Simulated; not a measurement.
Si2N2O (Cmc2_1): measured values beside static-lattice DFT from the program (plane waves, PAW), each functional on its own relaxed cell.

Basis and source of the measured values:
- gap: optical gap; temperature not stated; as given in arXiv:2009.06932
- ΔH_f: room temperature; 298 K; as given in McBride, Gordon, Reno, NASA TM-4513 (1993)

```
quantity          measured  PBEsol
--------------  ----------  ------
gap (eV)        (withheld)    4.94
ΔH_f (eV/atom)  (withheld)   -1.71
```

Problem. What belongs in the gaps?

Solution. 
- gap (eV), measured: 5.40
- ΔH_f (eV/atom), measured: -1.96

Where the basis is not the static lattice, differences also hold thermal and zero-point effects, which the calculations leave out.

Standing as an ambient phase not checked: Si2N2O, Cmc2_1 (Si on 8b, N on 8b, O on 4a). The cell was relaxed under the symmetry of its start.

Potentials: the later of the program's two PAW sets.

The program is a plane-wave DFT code.

Formation energies count from the lowest solids of the elements computed at the same level, not from gases.
